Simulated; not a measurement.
A calculation on rhombohedral A7 Bi returned lattice constant a 4.513 Å, lattice parameter c 12.236 Å, equilibrium volume per atom 35.95 Å³/atom.

For reference: lattice constant a 4.533 Å (measured, low temperature, zero-point motion not removed, hexagonal setting; as tabulated in Arnaud et al. (2016), arXiv:1602.08959); lattice parameter c 11.796 Å (measured, low temperature, zero-point motion not removed, hexagonal setting; as tabulated in Arnaud et al. (2016), arXiv:1602.08959); equilibrium volume per atom 35.13 Å³/atom (measured, copied from a table, unchecked, extrapolated to 0 K and zero-point effects removed; as tabulated in Lejaeghere et al. (2013), arXiv:1204.2733).

### Question
Which level of theory produced these numbers?
(A) PBE-D3(BJ)
(B) HSE06
(C) PBEsol
(D) PBE

### Answer
B, HSE06

The others give: PBE 4.580 Å, 12.195 Å, 36.94 Å³/atom; PBE-D3(BJ) 4.533 Å, 11.654 Å, 34.56 Å³/atom; PBEsol 4.525 Å, 11.649 Å, 34.43 Å³/atom.

Unless a cell is named, each level is at its own relaxed cell (HSE06 35.97, PBE 36.92, PBE-D3(BJ) 34.56, PBEsol 34.42 Å³/atom).

Caveats: exact exchange on metals is sensitive to the k mesh and can open a false gap (HSE06); the cell comes from a level without a dispersion term, which matters for the spacing of layers, chains or molecules (PBE, PBEsol, HSE06). The program's density-functional and Hartree–Fock values are scalar-relativistic unless marked +SOC, with PAW data made under PBE.
